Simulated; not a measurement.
# SiPHCl+ (triplet): one geometry, many settings

What do other methods and options give for SiPHCl+ (triplet) at this geometry, and how long do they take?

The runs use an electronic-structure code, Gaussian basis; the settings change from run to run.

26 further runs of the same task are left out: 6 for a known fault of the program, 7 that didn't finish, 13 set aside as unsound or not needed.

## 1. The system

The geometry is a PBE0/def2-TZVP stationary point (not a proven minimum) of the parent state, kept for this charge and spin.

4 atoms, charge 1, spin multiplicity 3.

Atoms are counted from 1 here; the program's logs count them from 0.

Bond lengths: Cl1–Si2 2.068 Å, Si2–P3 2.282 Å, P3–H4 1.429 Å. Angles: Cl1–Si2–P3 112.5°, Si2–P3–H4 96.7°.

## 2. HF/STO-3G

Input file in.yaml:

```yaml
crystal:
  periodic: [false, false, false]
  atoms:
    - {symbol: Cl, position_ang: [0.017539, -0.372733, 1.703409]}
    - {symbol: Si, position_ang: [0.019119, 0.850411, 0.036379]}
    - {symbol: P, position_ang: [-0.080618, -0.331858, -1.912861]}
    - {symbol: H, position_ang: [1.327734, -0.387755, -2.147109]}
basis:
  gaussian: {orbitals: STO-3G, point_charges: [{charge: -1.00, position_ang: [4.489, 0.790, 0.748]}]}
total_charge: 1
magnetization: {spin_polarized: true, initial_magnetization: 2}
hamiltonian: {xc: hf}
accuracy: high
output: {forces: true, orbitals: {seedname: orbitals}}
```

Started as:

```bash
$ dft run in.yaml --threads 1 --pin off --events-out ev --progress --plain --max-ram 2393MiB
```

The program printed:

```text
Functional definition: HF
  name "HF"
  cite "Fock, Z. Phys. 61, 126 (1930) doi:10.1007/BF01340294"
  parent pbe
  exchange = exact_x
  correlation = 0
505 factors; integrals over basis functions are off by at most 2.0e-8 eV
mean field evaluation 1: about -29320.2380 eV, gradient 1.4e1 eV
mean field evaluation 2: about -29320.2775 eV, gradient 1.4e1 eV
mean field evaluation 4: about -29322.8890 eV, gradient 1.4e0 eV
mean field evaluation 8: about -29322.9486 eV, gradient 2.8e-2 eV
mean field evaluation 16: about -29314.8208 eV, gradient 1.1e1 eV
mean field -29322.94863783 eV, -1077.5984866319 hartree, gradient 2.8e-8 eV, S^2 2.061970; 0 other end points of the search recorded, 0 dependent functions left out
the calculation of the forces begins
reference -29322.94863783 eV, -1077.5984866319 hartree; 24, 22 occupied and 4, 6 virtual orbitals, 505 factors
Total energy: -29322.94863783 eV, -1077.5984866319 hartree
Atom 0 at     0.017539    -0.372733     1.703409 Å, force    -0.166474     0.171847    -0.640297 eV/Å
Atom 1 at     0.019119     0.850411     0.036379 Å, force     0.792718     0.473747     1.448031 eV/Å
Atom 2 at    -0.080618    -0.331858    -1.912861 Å, force     1.011018    -0.793699    -0.796057 eV/Å
Atom 3 at     1.327734    -0.387755    -2.147109 Å, force    -0.949108     0.163179     0.219463 eV/Å
Dipole moment:     0.211015     0.617026    -0.915340 e Å
```

Run time: 0.45 s. Hardware: 1 thread of Arm Neoverse V2, shared host.

From the report: ⟨S²⟩ of the determinant 2.062 (pure triplet: 2.00).

## 3. CISD/STO-3G

Input file in.yaml:

```yaml
crystal:
  periodic: [false, false, false]
  atoms:
    - {symbol: Cl, position_ang: [0.017539, -0.372733, 1.703409]}
    - {symbol: Si, position_ang: [0.019119, 0.850411, 0.036379]}
    - {symbol: P, position_ang: [-0.080618, -0.331858, -1.912861]}
    - {symbol: H, position_ang: [1.327734, -0.387755, -2.147109]}
basis:
  gaussian: {orbitals: STO-3G}
total_charge: 1
magnetization: {spin_polarized: false, initial_magnetization: 2}
correlation: {active_space: {ras: {orbitals: [7, 2, 4], electrons: 16, max_holes: 2, max_particles: 2}, fixed_orbitals: true}}
```

Same command.

The program printed:

```text
Functional definition: HF
  name "HF"
  cite "Fock, Z. Phys. 61, 126 (1930) doi:10.1007/BF01340294"
  parent pbe
  exchange = exact_x
  correlation = 0
297 factors; integrals over basis functions are off by at most 3.6e-5 eV
mean field evaluation 1: about -29317.1550 eV, gradient 1.7e1 eV
mean field evaluation 2: about -29317.1787 eV, gradient 1.7e1 eV
mean field evaluation 4: about -29319.4762 eV, gradient 1.6e0 eV
mean field evaluation 8: about -29319.5179 eV, gradient 3.5e-3 eV
mean field evaluation 16: about -29319.4411 eV, gradient 5.5e-1 eV
mean field evaluation 32: about -29314.5039 eV, gradient 7.8e0 eV
mean field -29319.51679657 eV, -1077.4723687916 hartree, gradient 2.0e-6 eV, S^2 2.000000; 6 other end points of the search recorded, 0 dependent functions left out
reference -29319.51679657 eV, -1077.4723687916 hartree; 24, 22 occupied and 4, 6 virtual orbitals, 297 factors
state -29321.89917259 eV, -1077.5599194955 hartree
Total energy: -29321.89917259 eV, -1077.5599194955 hartree
```

Run time: 0.48 s. Hardware: 1 thread of Arm Neoverse V2, shared host.

From the report: 7,533 determinants.

## 4. MP2 on UHF/cc-pVDZ

Input file in.yaml:

```yaml
crystal:
  periodic: [false, false, false]
  atoms:
    - {symbol: Cl, position_ang: [0.017539, -0.372733, 1.703409]}
    - {symbol: Si, position_ang: [0.019119, 0.850411, 0.036379]}
    - {symbol: P, position_ang: [-0.080618, -0.331858, -1.912861]}
    - {symbol: H, position_ang: [1.327734, -0.387755, -2.147109]}
basis:
  gaussian: {orbitals: cc-pVDZ}
total_charge: 1
magnetization: {spin_polarized: true, initial_magnetization: 2}
correlation: {method: mp2, electrons: valence}
```

The command is unchanged.

The program printed:

```text
Functional definition: HF
  name "HF"
  cite "Fock, Z. Phys. 61, 126 (1930) doi:10.1007/BF01340294"
  parent pbe
  exchange = exact_x
  correlation = 0
617 factors; integrals over basis functions are off by at most 8.9e-4 eV
mean field evaluation 1: about -29643.5398 eV, gradient 1.6e1 eV
mean field evaluation 2: about -29643.5767 eV, gradient 1.6e1 eV
mean field evaluation 4: about -29645.7119 eV, gradient 2.2e0 eV
mean field evaluation 8: about -29645.8329 eV, gradient 1.7e-1 eV
mean field evaluation 16: about -29644.7288 eV, gradient 4.9e0 eV
mean field -29645.83462747 eV, -1089.4643278910 hartree, gradient 2.8e-6 eV, S^2 2.063527; 3 other end points of the search recorded, 0 dependent functions left out
15 core orbitals not correlated: weight in the atoms' cores, before any rotation towards them, 1.000 or more for the frozen orbitals, at most 0.000 for the correlated occupied ones
reference -29645.83462747 eV, -1089.4643278910 hartree; 9, 7 occupied and 35, 37 virtual orbitals, 617 factors
second order -7.81157440 eV of doubles, -0.00000000 eV of singles
Total energy: -29653.64620187 eV, -1089.7513979554 hartree
```

Run time: 1.1 s. Hardware: 1 thread of Arm Neoverse V2, shared host.

From the report: ⟨S²⟩ of the determinant 2.064 (pure triplet: 2.00).

## 5. MP2 on ROHF/cc-pVDZ

Changes to in.yaml since step 4:

```diff
@@ -10,3 +10,4 @@
 total_charge: 1
-magnetization: {spin_polarized: true, initial_magnetization: 2}
-correlation: {method: mp2, electrons: valence}
+magnetization: {spin_polarized: false, initial_magnetization: 2}
+hamiltonian: {pseudopotentials: {relativity: none}}
+correlation: {method: mp2, electrons: outside_noble_gas}
```

Launched as before.

The program printed (excerpt; [...] marks lines left out):

```text
Functional definition: HF
  name "HF"
  cite "Fock, Z. Phys. 61, 126 (1930) doi:10.1007/BF01340294"
  parent pbe
[...]
617 factors; integrals over basis functions are off by at most 8.9e-4 eV
[...]
mean field -29645.55258765 eV, -1089.4539631190 hartree, gradient 7.4e-6 eV, S^2 2.000000; 1 other end points of the search recorded, 0 dependent functions left out
[...]
15 core orbitals not correlated: weight in the atoms' cores, before any rotation towards them, 1.000 or more for the frozen orbitals, at most 0.000 for the correlated occupied ones
reference -29645.55258765 eV, -1089.4539631190 hartree; 9, 7 occupied and 35, 37 virtual orbitals, 617 factors
second order -7.97551581 eV of doubles, -0.13473776 eV of singles
Total energy: -29653.66284122 eV, -1089.7520094404 hartree
```

Wall time 1.5 s (1 thread of Arm Neoverse V2, shared host).

## 6. MRCISD+Q(relaxed)(6,4)/STO-3G

Changes to in.yaml since step 5:

```diff
@@ -8,6 +8,5 @@
 basis:
-  gaussian: {orbitals: cc-pVDZ}
+  gaussian: {orbitals: STO-3G, point_charges: [{charge: -0.50, position_ang: [5.727, -0.196, -0.919]}]}
 total_charge: 1
 magnetization: {spin_polarized: false, initial_magnetization: 2}
-hamiltonian: {pseudopotentials: {relativity: none}}
-correlation: {method: mp2, electrons: outside_noble_gas}
+correlation: {method: fic_mrcisd_q_relaxed, electrons: outside_noble_gas, active_space: {window: {electrons: 6, orbitals: 4}, states: [{multiplicity: 3, weights: [1, 1]}], root: 0}}
```

Same command.

The program printed:

```text
Functional definition: HF
  name "HF"
  cite "Fock, Z. Phys. 61, 126 (1930) doi:10.1007/BF01340294"
  parent pbe
  exchange = exact_x
  correlation = 0
489 factors; integrals over basis functions are off by at most 3.2e-8 eV
mean field evaluation 1: about -29318.4470 eV, gradient 1.7e1 eV
mean field evaluation 2: about -29318.4710 eV, gradient 1.7e1 eV
mean field evaluation 4: about -29320.7623 eV, gradient 1.6e0 eV
mean field evaluation 8: about -29320.8042 eV, gradient 3.9e-3 eV
mean field evaluation 16: about -29320.7236 eV, gradient 5.5e-1 eV
mean field evaluation 32: about -29318.4316 eV, gradient 1.4e-3 eV
mean field -29320.80269484 eV, -1077.5196246815 hartree, gradient 1.6e-6 eV, S^2 2.000000; 6 other end points of the search recorded, 0 dependent functions left out
reference -29320.80269484 eV, -1077.5196246815 hartree; 24, 22 occupied and 4, 6 virtual orbitals, 489 factors
state -29320.76205616 eV, -1077.5181312374 hartree
state -29317.58104674 eV, -1077.4012312975 hartree
contracted CI cycle   1: correlation 0.00000000 eV, 0.0000000000 hartree, residual 8.49e0 eV
contracted CI cycle   2: correlation -2.17313146 eV, -0.0798611082 hartree, residual 2.37e0 eV
contracted CI cycle   3: correlation -2.37810967 eV, -0.0873939183 hartree, residual 7.52e-1 eV
contracted CI cycle   4: correlation -2.39842213 eV, -0.0881403877 hartree, residual 2.46e-1 eV
contracted CI cycle   5: correlation -2.40078154 eV, -0.0882270942 hartree, residual 9.73e-2 eV
contracted CI cycle   6: correlation -2.40115517 eV, -0.0882408248 hartree, residual 4.64e-2 eV
contracted CI cycle   7: correlation -2.40123685 eV, -0.0882438267 hartree, residual 2.07e-2 eV
contracted CI cycle   8: correlation -2.40125572 eV, -0.0882445199 hartree, residual 8.64e-3 eV
contracted CI cycle   9: correlation -2.40125944 eV, -0.0882446567 hartree, residual 4.19e-3 eV
contracted CI cycle  10: correlation -2.40126021 eV, -0.0882446849 hartree, residual 1.93e-3 eV
state -29320.76205616 eV, -1077.5181312374 hartree; corrected -29323.40460345 eV, -1077.6152430593 hartree
contracted CI cycle   1: correlation 0.00000000 eV, 0.0000000000 hartree, residual 8.83e0 eV
contracted CI cycle   2: correlation -2.48026380 eV, -0.0911480135 hartree, residual 2.49e0 eV
contracted CI cycle   3: correlation -2.76853767 eV, -0.1017418829 hartree, residual 1.05e0 eV
contracted CI cycle   4: correlation -2.94330340 eV, -0.1081644051 hartree, residual 2.31e0 eV
contracted CI cycle   5: correlation -2.74311533 eV, -0.1008076290 hartree, residual 8.38e-1 eV
contracted CI cycle   6: correlation -2.77451472 eV, -0.1019615353 hartree, residual 4.01e-1 eV
contracted CI cycle   7: correlation -2.78317829 eV, -0.1022799155 hartree, residual 2.50e-1 eV
contracted CI cycle   8: correlation -2.78698723 eV, -0.1024198917 hartree, residual 1.76e-1 eV
contracted CI cycle   9: correlation -2.78978092 eV, -0.1025225580 hartree, residual 1.50e-1 eV
contracted CI cycle  10: correlation -2.79240725 eV, -0.1026190736 hartree, residual 1.89e-1 eV
contracted CI cycle  11: correlation -2.78929034 eV, -0.1025045293 hartree, residual 2.14e-1 eV
contracted CI cycle  12: correlation -2.79098351 eV, -0.1025667520 hartree, residual 9.31e-2 eV
contracted CI cycle  13: correlation -2.79144676 eV, -0.1025837764 hartree, residual 5.33e-2 eV
contracted CI cycle  14: correlation -2.79158315 eV, -0.1025887885 hartree, residual 2.86e-2 eV
contracted CI cycle  15: correlation -2.79163230 eV, -0.1025905949 hartree, residual 1.88e-2 eV
contracted CI cycle  16: correlation -2.79166233 eV, -0.1025916983 hartree, residual 1.71e-2 eV
contracted CI cycle  17: correlation -2.79160935 eV, -0.1025897514 hartree, residual 4.85e-2 eV
contracted CI cycle  18: correlation -2.79165260 eV, -0.1025913408 hartree, residual 1.09e-2 eV
contracted CI cycle  19: correlation -2.79165756 eV, -0.1025915229 hartree, residual 4.99e-3 eV
contracted CI cycle  20: correlation -2.79165862 eV, -0.1025915620 hartree, residual 2.45e-3 eV
contracted CI cycle  21: correlation -2.79165891 eV, -0.1025915726 hartree, residual 1.24e-3 eV
state -29317.58104674 eV, -1077.4012312975 hartree; corrected -29320.83861062 eV, -1077.5209445620 hartree
Total energy: -29323.40460345 eV, -1077.6152430593 hartree
```

Run time: 1.1 s. Hardware: 1 thread of Arm Neoverse V2, shared host.

From the report: 16 determinants; active occupations (of the averaged states) 2.00, 1.50, 1.50, 1.00.

## 7. HF/STO-3G

Input file in.yaml:

```yaml
crystal:
  periodic: [false, false, false]
  atoms:
    - {symbol: Cl, position_ang: [0.017539, -0.372733, 1.703409]}
    - {symbol: Si, position_ang: [0.019119, 0.850411, 0.036379]}
    - {symbol: P, position_ang: [-0.080618, -0.331858, -1.912861]}
    - {symbol: H, position_ang: [1.327734, -0.387755, -2.147109]}
basis:
  gaussian: {orbitals: STO-3G}
total_charge: 1
magnetization: {spin_polarized: true, initial_magnetization: 2}
hamiltonian: {xc: hf}
output: {orbitals: {seedname: orbitals}}
```

The command is unchanged.

The program printed:

```text
Functional definition: HF
  name "HF"
  cite "Fock, Z. Phys. 61, 126 (1930) doi:10.1007/BF01340294"
  parent pbe
  exchange = exact_x
  correlation = 0
297 factors; integrals over basis functions are off by at most 3.6e-5 eV
mean field evaluation 1: about -29317.1595 eV, gradient 1.3e1 eV
mean field evaluation 2: about -29317.1833 eV, gradient 1.3e1 eV
mean field evaluation 4: about -29319.7271 eV, gradient 1.4e0 eV
mean field evaluation 8: about -29319.7935 eV, gradient 6.8e-5 eV
mean field evaluation 16: about -29319.6526 eV, gradient 1.1e0 eV
mean field evaluation 32: about -29319.7880 eV, gradient 2.2e-1 eV
mean field -29319.79253633 eV, -1077.4825020411 hartree, gradient 2.5e-5 eV, S^2 2.069803; 0 other end points of the search recorded, 0 dependent functions left out
reference -29319.79253633 eV, -1077.4825020411 hartree; 24, 22 occupied and 4, 6 virtual orbitals, 297 factors
Total energy: -29319.79253633 eV, -1077.4825020411 hartree
```

Run time: 0.24 s. Hardware: 1 thread of Arm Neoverse V2, shared host.

From the report: ⟨S²⟩ of the determinant 2.070 (pure triplet: 2.00).

## 8. MP2 on ROHF/cc-pVDZ

Changes to in.yaml since step 7:

```diff
@@ -8,6 +8,5 @@
 basis:
-  gaussian: {orbitals: STO-3G}
+  gaussian: {orbitals: cc-pVDZ}
 total_charge: 1
-magnetization: {spin_polarized: true, initial_magnetization: 2}
-hamiltonian: {xc: hf}
-output: {orbitals: {seedname: orbitals}}
+magnetization: {spin_polarized: false, initial_magnetization: 2}
+correlation: {method: mp2, electrons: valence}
```

Launched as before.

The program printed (excerpt; [...] marks lines left out):

```text
Functional definition: HF
  name "HF"
  cite "Fock, Z. Phys. 61, 126 (1930) doi:10.1007/BF01340294"
  parent pbe
[...]
617 factors; integrals over basis functions are off by at most 8.9e-4 eV
[...]
mean field -29645.55258765 eV, -1089.4539631190 hartree, gradient 7.4e-6 eV, S^2 2.000000; 1 other end points of the search recorded, 0 dependent functions left out
[...]
15 core orbitals not correlated: weight in the atoms' cores, before any rotation towards them, 1.000 or more for the frozen orbitals, at most 0.000 for the correlated occupied ones
reference -29645.55258765 eV, -1089.4539631190 hartree; 9, 7 occupied and 35, 37 virtual orbitals, 617 factors
second order -7.97551581 eV of doubles, -0.13473776 eV of singles
Total energy: -29653.66284122 eV, -1089.7520094404 hartree
```

Wall time 1.5 s (1 thread of Arm Neoverse V2, shared host).

## 9. MRCISD+Q(relaxed)(4,4)/6-31G

Changes to in.yaml since step 8:

```diff
@@ -8,5 +8,5 @@
 basis:
-  gaussian: {orbitals: cc-pVDZ}
+  gaussian: {orbitals: 6-31G}
 total_charge: 1
 magnetization: {spin_polarized: false, initial_magnetization: 2}
-correlation: {method: mp2, electrons: valence}
+correlation: {method: fic_mrcisd_q_relaxed, electrons: valence, active_space: {window: {electrons: 4, orbitals: 4}}}
```

Launched as before.

The program printed (excerpt; [...] marks lines left out):

```text
Functional definition: HF
  name "HF"
  cite "Fock, Z. Phys. 61, 126 (1930) doi:10.1007/BF01340294"
  parent pbe
[...]
452 factors; integrals over basis functions are off by at most 2.5e-4 eV
[...]
mean field -29641.17468778 eV, -1089.2930782660 hartree, gradient 2.2e-6 eV, S^2 2.000000; 3 other end points of the search recorded, 0 dependent functions left out
reference -29641.17468778 eV, -1089.2930782660 hartree; 24, 22 occupied and 17, 19 virtual orbitals, 452 factors
state -29641.68075524 eV, -1089.3116759021 hartree
contracted CI cycle   1: correlation 0.00000000 eV, 0.0000000000 hartree, residual 1.26e1 eV
contracted CI cycle   2: correlation -3.23125533 eV, -0.1187464431 hartree, residual 2.46e0 eV
contracted CI cycle   3: correlation -3.41955055 eV, -0.1256661649 hartree, residual 9.30e-1 eV
contracted CI cycle   4: correlation -3.44679759 eV, -0.1266674751 hartree, residual 3.23e-1 eV
contracted CI cycle   5: correlation -3.45061033 eV, -0.1268075909 hartree, residual 1.41e-1 eV
contracted CI cycle   6: correlation -3.45128640 eV, -0.1268324357 hartree, residual 5.56e-2 eV
contracted CI cycle   7: correlation -3.45139716 eV, -0.1268365061 hartree, residual 2.25e-2 eV
contracted CI cycle   8: correlation -3.45141618 eV, -0.1268372051 hartree, residual 1.00e-2 eV
contracted CI cycle   9: correlation -3.45142019 eV, -0.1268373525 hartree, residual 4.73e-3 eV
contracted CI cycle  10: correlation -3.45142104 eV, -0.1268373838 hartree, residual 2.08e-3 eV
contracted CI cycle  11: correlation -3.45142119 eV, -0.1268373892 hartree, residual 8.29e-4 eV
state -29641.68075524 eV, -1089.3116759021 hartree; corrected -29645.47793126 eV, -1089.4512195472 hartree
Total energy: -29645.47793126 eV, -1089.4512195472 hartree
```

It took 1.4 s on 1 thread of Arm Neoverse V2, shared host.

From the report: 36 determinants; active occupations 1.95, 1.00, 1.00, 0.05.

## 10. CISD/cc-pVDZ

Changes to in.yaml since step 9:

```diff
@@ -8,5 +8,7 @@
 basis:
-  gaussian: {orbitals: 6-31G}
+  gaussian: {orbitals: cc-pVDZ}
 total_charge: 1
 magnetization: {spin_polarized: false, initial_magnetization: 2}
-correlation: {method: fic_mrcisd_q_relaxed, electrons: valence, active_space: {window: {electrons: 4, orbitals: 4}}}
+correlation: {active_space: {ras: {orbitals: [7, 2, 35], electrons: 16, max_holes: 2, max_particles: 2}, fixed_orbitals: true}}
+scf: {lower_state_search: off}
+output: {forces: true}
```

Launched as before.

The program printed (excerpt; [...] marks lines left out):

```text
Functional definition: HF
  name "HF"
  cite "Fock, Z. Phys. 61, 126 (1930) doi:10.1007/BF01340294"
  parent pbe
[...]
617 factors; integrals over basis functions are off by at most 8.9e-4 eV
[...]
mean field -29645.55258765 eV, -1089.4539631190 hartree, gradient 7.4e-6 eV, S^2 2.000000; 0 other end points of the search recorded, 0 dependent functions left out
reference -29645.55258765 eV, -1089.4539631190 hartree; 24, 22 occupied and 35, 37 virtual orbitals, 617 factors
state -29653.70653494 eV, -1089.7536151547 hartree
[...]
Total energy: -29653.70653494 eV, -1089.7536151547 hartree
Atom 0 at     0.017539    -0.372733     1.703409 Å, force    -0.047584     0.719160    -0.999327 eV/Å
Atom 1 at     0.019119     0.850411     0.036379 Å, force     0.268242    -0.341215     1.572669 eV/Å
Atom 2 at    -0.080618    -0.331858    -1.912861 Å, force    -0.280061    -0.576192    -0.770819 eV/Å
Atom 3 at     1.327734    -0.387755    -2.147109 Å, force     0.059402     0.198247     0.197476 eV/Å
Dipole moment:     0.134981     0.399423    -0.539728 e Å
Checks for a lower state left out: starts, cluster_reference, orbital_swaps, neighbouring_geometries, increment
```

Wall time 13 s (1 thread of Arm Neoverse V2, shared host); peak memory 0.26 GiB.

From the report: 514,476 determinants.

## 11. All runs side by side


| level | correlated | functions | energy (eV) | from UCCSDT(Q) (meV) | time |
| --- | --- | --- | --- | --- | --- |
| HF/STO-3G (beside a point charge) |  | 28 | -29322.9486 |  | 0.45 s |
| CISD/STO-3G | valence | 28 | -29321.8992 |  | 0.48 s |
| MP2 on UHF/cc-pVDZ | valence | 59 | -29653.6462 | 1585.1 | 1.1 s |
| MP2 on ROHF/cc-pVDZ | outside noble gas | 59 | -29653.6628 |  | 1.5 s |
| MRCISD+Q(relaxed)(6,4)/STO-3G (lowest root of an average, beside a point charge) | outside noble gas | 28 | -29323.4046 |  | 1.1 s |
| HF/STO-3G |  | 28 | -29319.7925 |  | 0.24 s |
| MP2 on ROHF/cc-pVDZ | valence | 59 | -29653.6628 | 1568.5 | 1.5 s |
| MRCISD+Q(relaxed)(4,4)/6-31G | valence | 41 | -29645.4779 |  | 1.4 s |
| CISD/cc-pVDZ | valence | 59 | -29653.7065 |  | 13 s |

## 12. Summary of results

```
quantity               value
    runs                   9
quickest   HF/STO-3G, 0.24 s
 slowest  CISD/cc-pVDZ, 13 s
```

Total energies in different bases, with other cores or another treatment of relativity can't be set against each other. CISD/cc-pVDZ took 54 times as long as HF/STO-3G; the jobs differ in more than the method. Among the correlated runs with a miss given, it spans +1568 to +1585 meV.
